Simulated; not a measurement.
In DFT-r²SCAN+D4 with PAW potentials, Fe in the bcc (W type) structure (Im-3m) relaxes to a = 2.860 Å.

Electronic character: metallic (no gap). The magnetic state found is ferromagnetic.

The bulk modulus is 178 GPa. The relaxed-ion elastic constants in GPa are C11 = 221, C12 = 152, C44 = 99.5. The elastic constants imply a Debye temperature near 422 K.

Measured, for comparison: a (Å) 2.853 [static lattice; 0 K; as given in Daniel Mejia-Rodriguez, S. B. Trickey, Physical review. B. (2018), arXiv:1807.09216] against 2.860; B₀ (GPa) 174 [static lattice; 0 K; as given in H. Levämäki, M. P. J. Punkkinen, K. Kokko et al., Physical Review B (2014), arXiv:1402.3671] against 178; C11 (GPa) 243 [0 K or low temperature; 4 K; as given in Xianwei Sha, R. E. Cohen, Physical Review B (2006), arXiv:cond-mat/0612308] against 221. The calculation is for a static lattice.

The r²SCAN+D4 relaxation kept the symmetry of its start. Magnetic state: ferromagnetic, chosen from 3 collinear starts compared on coarse meshes (ties went to the first, and starts can fall back to one state), not a proven ground state. Textbook magnetic order: ferromagnetic. Other orbital occupations within this spin state were not tried. For itinerant 3d metals, meta-GGAs of the SCAN family and hybrids are commonly reported to give too large moments. The pairwise dispersion correction was not fitted to metals. As this level gives no gap, shear constants depend on the k-mesh and smearing (Fermi–Dirac, 0.1 eV here).

Potentials: the earlier of the program's two PAW sets. The files were generated under PBE; for other functionals the program regenerates the frozen cores, and for LDA and PBEsol the local potential too.
